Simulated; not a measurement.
**H₂Cl (doublet): the correlation ladder at distance Cl1–H2 along a hydrogen transfer = 1.279 Å, cc-pVDZ**

Aim: climb from Hartree-Fock through coupled cluster and multireference methods for H₂Cl (doublet) at one geometry and basis, and see what each rung misses.

Program: an electronic-structure code, Gaussian basis. Level of theory: cc-pVDZ, core rule «outside noble gas», up to 5 orbitals frozen. These are calculated values, not measurements.

The runs, in order: UHF; CCSD(T) on ROHF; CCSD(T) on UHF; BCCD(T) on ROHF; CISD; CCSDT(Q) on ROHF; CCSDT(Q) on UHF; CISDTQ; CCSDTQ on ROHF; CCSDTQ on UHF; CASSCF and MRCISD+Q, 3 electrons in 3 orbitals; CASSCF and NEVPT2, 3 electrons in 3 orbitals; CASSCF and MRCISD+Q, 9 electrons in 6 orbitals; CASSCF and NEVPT2, 9 electrons in 6 orbitals; Full CI.

## Step 1: What is computed

The geometry derives from fragments relaxed apart (PBE0/def2-TZVP) and kept rigid, so it is no stationary point. A hydrogen atom is moved between rigid fragments.

3 atoms, charge 0, spin multiplicity 2.

Atoms are counted from 1 here; the program's logs count them from 0.

Bond lengths: Cl1–H2 1.279 Å.

As a file:

```xyz
3

Cl    0.0000    0.0000   -1.1976
H     0.0000    0.0000    0.0812
H     0.0000    0.0000    1.1164
```

In the tables R marks a restricted open-shell determinant and U an unrestricted one; 'pair' is the active space of 3 electrons in 3 orbitals; 'valence' is the active space of 9 electrons in 6 orbitals; energies count from the table's Hartree-Fock row.

## Step 2: UHF

File in.yaml:

```yaml
crystal:
  periodic: [false, false, false]
  atoms:
    - {symbol: Cl, position_ang: [0.000000, 0.000000, -1.197600]}
    - {symbol: H, position_ang: [0.000000, 0.000000, 0.081200]}
    - {symbol: H, position_ang: [0.000000, 0.000000, 1.116400]}
basis:
  gaussian: {orbitals: cc-pVDZ}
magnetization: {spin_polarized: true, initial_magnetization: 1}
hamiltonian: {xc: hf}
output: {orbitals: {seedname: orbitals}}
```

Run with:

```console
> dft run in.yaml --threads 1 --pin off --events-out ev --progress --plain --max-ram 3968MiB --backend cpu
```

Log:

```text
Functional definition: HF
  name "HF"
  cite "Fock, Z. Phys. 61, 126 (1930) doi:10.1007/BF01340294"
  parent pbe
  exchange = exact_x
  correlation = 0
282 factors; integrals over basis functions are off by at most 1.1e-3 eV
mean field evaluation 1: about -12531.7335 eV, gradient 8.7e0 eV
mean field evaluation 2: about -12531.7475 eV, gradient 8.7e0 eV
mean field evaluation 4: about -12532.5226 eV, gradient 1.5e0 eV
mean field evaluation 8: about -12532.5599 eV, gradient 1.5e-1 eV
mean field -12532.56054750 eV, -460.5631052462 hartree, gradient 7.4e-6 eV, S^2 0.764485; 0 other end points of the search recorded, 0 dependent functions left out
reference -12532.56054750 eV, -460.5631052462 hartree; 10, 9 occupied and 18, 19 virtual orbitals, 282 factors
Total energy: -12532.56054750 eV, -460.5631052462 hartree
```

It took 0.15 s on 1 thread of AMD EPYC 7R13, shared host.

From the report: ⟨S²⟩ of the determinant 0.764 (pure doublet: 0.75).

## Step 3: CCSD(T) on ROHF

in.yaml, as its differences from that of step 2:

```diff
@@ -8,4 +8,3 @@
   gaussian: {orbitals: cc-pVDZ}
-magnetization: {spin_polarized: true, initial_magnetization: 1}
-hamiltonian: {xc: hf}
-output: {orbitals: {seedname: orbitals}}
+magnetization: {spin_polarized: false, initial_magnetization: 1}
+correlation: {method: ccsd_t, electrons: outside_noble_gas}
```

Launched as before.

Log, shortened:

```text
Functional definition: HF
  name "HF"
  cite "Fock, Z. Phys. 61, 126 (1930) doi:10.1007/BF01340294"
  parent pbe
[...]
282 factors; integrals over basis functions are off by at most 1.1e-3 eV
[...]
mean field -12532.44781054 eV, -460.5589622391 hartree, gradient 3.4e-6 eV, S^2 0.750000; 0 other end points of the search recorded, 0 dependent functions left out
[...]
5 core orbitals not correlated: weight in the atoms' cores, before any rotation towards them, 1.000 or more for the frozen orbitals, at most 0.000 for the correlated occupied ones
reference -12532.44781054 eV, -460.5589622391 hartree; 5, 4 occupied and 18, 19 virtual orbitals, 282 factors
second order -4.21933983 eV of doubles, -0.05534419 eV of singles
cycle   1  -4.64314737 eV  change   -3.7e-1 eV  update   4.0e-2
[...]
cycle   9  -4.77673829 eV  change   -3.0e-7 eV  update   4.6e-6
perturbative correction -0.07805568 eV, -0.0028684934 hartree
Total energy: -12537.30260452 eV, -460.7373726270 hartree
```

It took 0.49 s on 1 thread of AMD EPYC 7R13, shared host.

From the report: correlation -4.8548 eV; T1 0.021; largest double amplitude 0.05.

## Step 4: CCSD(T) on UHF

in.yaml, as its differences from that of step 3:

```diff
@@ -8,3 +8,3 @@
   gaussian: {orbitals: cc-pVDZ}
-magnetization: {spin_polarized: false, initial_magnetization: 1}
+magnetization: {spin_polarized: true, initial_magnetization: 1}
 correlation: {method: ccsd_t, electrons: outside_noble_gas}
```

The command is unchanged.

Log, shortened:

```text
Functional definition: HF
  name "HF"
  cite "Fock, Z. Phys. 61, 126 (1930) doi:10.1007/BF01340294"
  parent pbe
[...]
282 factors; integrals over basis functions are off by at most 1.1e-3 eV
[...]
mean field -12532.56054750 eV, -460.5631052462 hartree, gradient 3.2e-6 eV, S^2 0.764485; 0 other end points of the search recorded, 0 dependent functions left out
5 core orbitals not correlated: weight in the atoms' cores, before any rotation towards them, 1.000 or more for the frozen orbitals, at most 0.000 for the correlated occupied ones
reference -12532.56054750 eV, -460.5631052462 hartree; 5, 4 occupied and 18, 19 virtual orbitals, 282 factors
second order -4.16492482 eV of doubles, -0.00000000 eV of singles
cycle   1  -4.54038953 eV  change   -3.8e-1 eV  update   3.8e-2
[...]
cycle   9  -4.66703221 eV  change    2.1e-6 eV  update   6.2e-6
perturbative correction -0.07546007 eV, -0.0027731066 hartree
Total energy: -12537.30303979 eV, -460.7373886231 hartree
```

Wall time 0.48 s (1 thread of AMD EPYC 7R13, shared host).

From the report: ⟨S²⟩ of the determinant 0.764 (pure doublet: 0.75); correlation -4.7425 eV; T1 0.010; largest double amplitude 0.04.

## Step 5: BCCD(T) on ROHF

in.yaml, as its differences from that of step 4:

```diff
@@ -8,3 +8,3 @@
   gaussian: {orbitals: cc-pVDZ}
-magnetization: {spin_polarized: true, initial_magnetization: 1}
-correlation: {method: ccsd_t, electrons: outside_noble_gas}
+magnetization: {spin_polarized: false, initial_magnetization: 1}
+correlation: {method: bccd_t, electrons: outside_noble_gas}
```

Same command.

Log, shortened:

```text
Functional definition: HF
  name "HF"
  cite "Fock, Z. Phys. 61, 126 (1930) doi:10.1007/BF01340294"
  parent pbe
[...]
282 factors; integrals over basis functions are off by at most 1.1e-3 eV
[...]
mean field -12532.44781054 eV, -460.5589622391 hartree, gradient 3.4e-6 eV, S^2 0.750000; 0 other end points of the search recorded, 0 dependent functions left out
[...]
5 core orbitals not correlated: weight in the atoms' cores, before any rotation towards them, 1.000 or more for the frozen orbitals, at most 0.000 for the correlated occupied ones
reference -12532.44781054 eV, -460.5589622391 hartree; 5, 4 occupied and 18, 19 virtual orbitals, 282 factors
second order -4.21933983 eV of doubles, -0.05534419 eV of singles
cycle   1  -4.65962101 eV  change   -3.8e-1 eV  update   4.0e-2
[...]
cycle   9  -4.77829245 eV  change   -3.0e-6 eV  update   5.1e-6
perturbative correction -0.07694613 eV, -0.0028277181 hartree
Total energy: -12537.30304912 eV, -460.7373889658 hartree
```

Run time: 0.6 s. Hardware: 1 thread of AMD EPYC 7R13, shared host.

From the report: correlation -4.8552 eV; largest double amplitude 0.04.

## Step 6: CISD

in.yaml, as its differences from that of step 5:

```diff
@@ -9,2 +9,2 @@
 magnetization: {spin_polarized: false, initial_magnetization: 1}
-correlation: {method: bccd_t, electrons: outside_noble_gas}
+correlation: {active_space: {ras: {orbitals: [4, 1, 18], electrons: 9, max_holes: 2, max_particles: 2}, fixed_orbitals: true}}
```

The command is unchanged.

Log:

```text
Functional definition: HF
  name "HF"
  cite "Fock, Z. Phys. 61, 126 (1930) doi:10.1007/BF01340294"
  parent pbe
  exchange = exact_x
  correlation = 0
282 factors; integrals over basis functions are off by at most 1.1e-3 eV
mean field evaluation 1: about -12531.7299 eV, gradient 1.0e1 eV
mean field evaluation 2: about -12531.7425 eV, gradient 1.0e1 eV
mean field evaluation 4: about -12532.4055 eV, gradient 1.7e0 eV
mean field evaluation 8: about -12532.4477 eV, gradient 1.3e-1 eV
mean field -12532.44781054 eV, -460.5589622391 hartree, gradient 3.4e-6 eV, S^2 0.750000; 0 other end points of the search recorded, 0 dependent functions left out
reference -12532.44781054 eV, -460.5589622391 hartree; 10, 9 occupied and 18, 19 virtual orbitals, 282 factors
state -12537.01755153 eV, -460.7268971230 hartree
Total energy: -12537.01755153 eV, -460.7268971230 hartree
```

It took 0.52 s on 1 thread of AMD EPYC 7R13, shared host.

From the report: 3,800 determinants.

## Step 7: CCSDT(Q) on ROHF

in.yaml, as its differences from that of step 6:

```diff
@@ -9,2 +9,2 @@
 magnetization: {spin_polarized: false, initial_magnetization: 1}
-correlation: {active_space: {ras: {orbitals: [4, 1, 18], electrons: 9, max_holes: 2, max_particles: 2}, fixed_orbitals: true}}
+correlation: {method: ccsdt_q, electrons: outside_noble_gas}
```

Same command.

Log, shortened:

```text
Functional definition: HF
  name "HF"
  cite "Fock, Z. Phys. 61, 126 (1930) doi:10.1007/BF01340294"
  parent pbe
[...]
480 factors; integrals over basis functions are off by at most 1.7e-7 eV
[...]
mean field -12532.44781915 eV, -460.5589625555 hartree, gradient 2.1e-6 eV, S^2 0.750000; 0 other end points of the search recorded, 0 dependent functions left out
[...]
5 core orbitals not correlated: weight in the atoms' cores, before any rotation towards them, 1.000 or more for the frozen orbitals, at most 0.000 for the correlated occupied ones
reference -12532.44781915 eV, -460.5589625555 hartree; 5, 4 occupied and 18, 19 virtual orbitals, 480 factors
second order -4.21936450 eV of doubles, -0.05534428 eV of singles
cycle   1  -4.64316703 eV  change   -3.7e-1 eV  update   4.5e-2
[...]
cycle  13  -4.86357241 eV  change   -5.6e-7 eV  update   2.5e-7
perturbative correction -0.00750780 eV, -0.0002759067 hartree
Total energy: -12537.31889936 eV, -460.7379714515 hartree
```

It took 3.9 s on 1 thread of AMD EPYC 7R13, shared host.

From the report: correlation -4.8711 eV; T1 0.022; largest double amplitude 0.05.

## Step 8: CCSDT(Q) on UHF

in.yaml, as its differences from that of step 7:

```diff
@@ -8,3 +8,3 @@
   gaussian: {orbitals: cc-pVDZ}
-magnetization: {spin_polarized: false, initial_magnetization: 1}
+magnetization: {spin_polarized: true, initial_magnetization: 1}
 correlation: {method: ccsdt_q, electrons: outside_noble_gas}
```

Launched as before.

Log, shortened:

```text
Functional definition: HF
  name "HF"
  cite "Fock, Z. Phys. 61, 126 (1930) doi:10.1007/BF01340294"
  parent pbe
[...]
480 factors; integrals over basis functions are off by at most 1.7e-7 eV
[...]
mean field -12532.56055630 eV, -460.5631055694 hartree, gradient 1.9e-6 eV, S^2 0.764485; 0 other end points of the search recorded, 0 dependent functions left out
5 core orbitals not correlated: weight in the atoms' cores, before any rotation towards them, 1.000 or more for the frozen orbitals, at most 0.000 for the correlated occupied ones
reference -12532.56055630 eV, -460.5631055694 hartree; 5, 4 occupied and 18, 19 virtual orbitals, 480 factors
second order -4.16494916 eV of doubles, -0.00000000 eV of singles
cycle   1  -4.54040917 eV  change   -3.8e-1 eV  update   4.3e-2
[...]
cycle  13  -4.75107384 eV  change   -6.5e-7 eV  update   2.9e-7
perturbative correction -0.00732754 eV, -0.0002692821 hartree
Total energy: -12537.31895768 eV, -460.7379735948 hartree
```

Run time: 3.4 s. Hardware: 1 thread of AMD EPYC 7R13, shared host.

From the report: ⟨S²⟩ of the determinant 0.764 (pure doublet: 0.75); correlation -4.7584 eV; T1 0.011; largest double amplitude 0.05.

## Step 9: CISDTQ

in.yaml, as its differences from that of step 8:

```diff
@@ -8,3 +8,3 @@
   gaussian: {orbitals: cc-pVDZ}
-magnetization: {spin_polarized: true, initial_magnetization: 1}
-correlation: {method: ccsdt_q, electrons: outside_noble_gas}
+magnetization: {spin_polarized: false, initial_magnetization: 1}
+correlation: {active_space: {ras: {orbitals: [4, 1, 18], electrons: 9, max_holes: 4, max_particles: 4}, fixed_orbitals: true}}
```

Run with:

```console
> dft run in.yaml --threads 2 --pin off --events-out ev --progress --plain --max-ram 23808MiB --backend cuda --devices 0, --max-vram 18GiB
```

Log:

```text
Functional definition: HF
  name "HF"
  cite "Fock, Z. Phys. 61, 126 (1930) doi:10.1007/BF01340294"
  parent pbe
  exchange = exact_x
  correlation = 0
282 factors; integrals over basis functions are off by at most 1.1e-3 eV
mean field evaluation 1: about -12531.7299 eV, gradient 1.0e1 eV
mean field evaluation 2: about -12531.7425 eV, gradient 1.0e1 eV
mean field evaluation 4: about -12532.4052 eV, gradient 1.7e0 eV
mean field evaluation 8: about -12532.4477 eV, gradient 1.3e-1 eV
mean field -12532.44781054 eV, -460.5589622391 hartree, gradient 3.4e-6 eV, S^2 0.750000; 0 other end points of the search recorded, 0 dependent functions left out
reference -12532.44781054 eV, -460.5589622391 hartree; 10, 9 occupied and 18, 19 virtual orbitals, 282 factors
state -12537.31193460 eV, -460.7377155013 hartree
Total energy: -12537.31193460 eV, -460.7377155013 hartree
```

It took 5.5 s on 1 × H100 (card shared with other runs) with 2 threads of AMD EPYC 7R13, shared host; peak host memory 0.8 GiB.

From the report: 937,310 determinants.

## Step 10: CCSDTQ on ROHF

in.yaml, as its differences from that of step 9:

```diff
@@ -9,2 +9,2 @@
 magnetization: {spin_polarized: false, initial_magnetization: 1}
-correlation: {active_space: {ras: {orbitals: [4, 1, 18], electrons: 9, max_holes: 4, max_particles: 4}, fixed_orbitals: true}}
+correlation: {method: ccsdtq, electrons: outside_noble_gas}
```

Launched as before.

Log, shortened:

```text
Functional definition: HF
  name "HF"
  cite "Fock, Z. Phys. 61, 126 (1930) doi:10.1007/BF01340294"
  parent pbe
[...]
480 factors; integrals over basis functions are off by at most 1.7e-7 eV
[...]
mean field -12532.44781915 eV, -460.5589625555 hartree, gradient 2.1e-6 eV, S^2 0.750000; 0 other end points of the search recorded, 0 dependent functions left out
[...]
5 core orbitals not correlated: weight in the atoms' cores, before any rotation towards them, 1.000 or more for the frozen orbitals, at most 0.000 for the correlated occupied ones
reference -12532.44781915 eV, -460.5589625555 hartree; 5, 4 occupied and 18, 19 virtual orbitals, 480 factors
second order -4.21936450 eV of doubles, -0.05534428 eV of singles
cycle   1  -4.64316840 eV  change   -3.7e-1 eV  update   4.5e-2
[...]
cycle  13  -4.87142441 eV  change   -2.0e-7 eV  update   6.7e-7
Total energy: -12537.31924356 eV, -460.7379841005 hartree
```

Wall time 9.5 s (1 × H100 (card shared with other runs) with 2 threads of AMD EPYC 7R13, shared host); peak host memory 0.83 GiB.

From the report: correlation -4.8714 eV; T1 0.022; largest double amplitude 0.05.

## Step 11: CCSDTQ on UHF

in.yaml, as its differences from that of step 10:

```diff
@@ -8,3 +8,3 @@
   gaussian: {orbitals: cc-pVDZ}
-magnetization: {spin_polarized: false, initial_magnetization: 1}
+magnetization: {spin_polarized: true, initial_magnetization: 1}
 correlation: {method: ccsdtq, electrons: outside_noble_gas}
```

Same command.

Log, shortened:

```text
Functional definition: HF
  name "HF"
  cite "Fock, Z. Phys. 61, 126 (1930) doi:10.1007/BF01340294"
  parent pbe
[...]
480 factors; integrals over basis functions are off by at most 1.7e-7 eV
[...]
mean field -12532.56055630 eV, -460.5631055694 hartree, gradient 1.9e-6 eV, S^2 0.764485; 0 other end points of the search recorded, 0 dependent functions left out
5 core orbitals not correlated: weight in the atoms' cores, before any rotation towards them, 1.000 or more for the frozen orbitals, at most 0.000 for the correlated occupied ones
reference -12532.56055630 eV, -460.5631055694 hartree; 5, 4 occupied and 18, 19 virtual orbitals, 480 factors
second order -4.16494916 eV of doubles, -0.00000000 eV of singles
cycle   1  -4.54041046 eV  change   -3.8e-1 eV  update   4.3e-2
[...]
cycle  13  -4.75875603 eV  change   -1.4e-7 eV  update   7.6e-7
Total energy: -12537.31931233 eV, -460.7379866279 hartree
```

Run time: 9 s. Hardware: 1 × H100 (card shared with other runs) with 2 threads of AMD EPYC 7R13, shared host; peak host memory 0.84 GiB.

From the report: ⟨S²⟩ of the determinant 0.764 (pure doublet: 0.75); correlation -4.7588 eV; T1 0.011; largest double amplitude 0.05.

## Step 12: CASSCF and MRCISD+Q, 3 electrons in 3 orbitals

in.yaml, as its differences from that of step 11:

```diff
@@ -8,3 +8,3 @@
   gaussian: {orbitals: cc-pVDZ}
-magnetization: {spin_polarized: true, initial_magnetization: 1}
-correlation: {method: ccsdtq, electrons: outside_noble_gas}
+magnetization: {spin_polarized: false, initial_magnetization: 1}
+correlation: {method: fic_mrcisd_q, electrons: outside_noble_gas, active_space: {window: {electrons: 3, orbitals: 3}}}
```

Run with:

```console
> dft run in.yaml --threads 1 --pin off --events-out ev --progress --plain --max-ram 3968MiB --backend cpu
```

Log, shortened:

```text
Functional definition: HF
  name "HF"
  cite "Fock, Z. Phys. 61, 126 (1930) doi:10.1007/BF01340294"
  parent pbe
[...]
282 factors; integrals over basis functions are off by at most 1.1e-3 eV
[...]
mean field -12532.44781054 eV, -460.5589622391 hartree, gradient 3.4e-6 eV, S^2 0.750000; 0 other end points of the search recorded, 0 dependent functions left out
reference -12532.44781054 eV, -460.5589622391 hartree; 10, 9 occupied and 18, 19 virtual orbitals, 282 factors
state -12532.94218983 eV, -460.5771303429 hartree
contracted CI cycle   1: correlation 0.00000000 eV, 0.0000000000 hartree, residual 1.77e1 eV
contracted CI cycle   2: correlation -4.04161763 eV, -0.1485267084 hartree, residual 2.43e0 eV
contracted CI cycle   3: correlation -4.12479278 eV, -0.1515833388 hartree, residual 5.76e-1 eV
contracted CI cycle   4: correlation -4.12977549 eV, -0.1517664500 hartree, residual 1.48e-1 eV
[...]
contracted CI cycle   6: correlation -4.37097682 eV, -0.1606304354 hartree, residual 3.27e-2 eV
contracted CI cycle   7: correlation -4.37099439 eV, -0.1606310809 hartree, residual 1.04e-2 eV
contracted CI cycle   8: correlation -4.37099614 eV, -0.1606311454 hartree, residual 3.37e-3 eV
contracted CI cycle   9: correlation -4.37099631 eV, -0.1606311517 hartree, residual 1.03e-3 eV
contracted CI cycle  10: correlation -4.37099633 eV, -0.1606311523 hartree, residual 2.98e-4 eV
state -12532.65110838 eV, -460.5664332968 hartree; corrected -12537.31429720 eV, -460.7378023254 hartree
state -12532.65110838 eV, -460.5664332968 hartree; corrected -12537.31429720 eV, -460.7378023254 hartree
the orbitals are reached from a further start. From the first start the search ends at -12532.94217465 eV, -460.5771297852 hartree
WARN: the results are in doubt because another end's mean lies 0.291 eV lower, and its corrected mean 0.002 eV higher
Total energy: -12537.31429720 eV, -460.7378023254 hartree
In doubt: another end's mean lies 0.291 eV lower, and its corrected mean 0.002 eV higher
```

It took 0.79 s on 1 thread of AMD EPYC 7R13, shared host.

From the report: 9 determinants; active occupations 1.99, 1.00, 0.01. Mind the lines of doubt at the end of the log.

## Step 13: CASSCF and NEVPT2, 3 electrons in 3 orbitals

in.yaml, as its differences from that of step 12:

```diff
@@ -9,2 +9,2 @@
 magnetization: {spin_polarized: false, initial_magnetization: 1}
-correlation: {method: fic_mrcisd_q, electrons: outside_noble_gas, active_space: {window: {electrons: 3, orbitals: 3}}}
+correlation: {method: sc_nevpt2, electrons: outside_noble_gas, active_space: {window: {electrons: 3, orbitals: 3}}}
```

The command is unchanged.

Log, shortened:

```text
Functional definition: HF
  name "HF"
  cite "Fock, Z. Phys. 61, 126 (1930) doi:10.1007/BF01340294"
  parent pbe
[...]
282 factors; integrals over basis functions are off by at most 1.1e-3 eV
[...]
mean field -12532.44781054 eV, -460.5589622391 hartree, gradient 3.4e-6 eV, S^2 0.750000; 0 other end points of the search recorded, 0 dependent functions left out
reference -12532.44781054 eV, -460.5589622391 hartree; 10, 9 occupied and 18, 19 virtual orbitals, 282 factors
state -12532.94218983 eV, -460.5771303429 hartree
state -12532.94218983 eV, -460.5771303429 hartree; corrected -12536.76298209 eV, -460.7175418686 hartree
state -12532.65110838 eV, -460.5664332968 hartree
state -12532.65110838 eV, -460.5664332968 hartree; corrected -12536.63518509 eV, -460.7128454154 hartree
state -12532.94218983 eV, -460.5771303429 hartree; corrected -12536.76298209 eV, -460.7175418686 hartree
Total energy: -12536.76298209 eV, -460.7175418686 hartree
```

Wall time 0.43 s (1 thread of AMD EPYC 7R13, shared host).

From the report: 9 determinants; active occupations 1.98, 1.00, 0.02.

(Continued in part 2 of 2.)
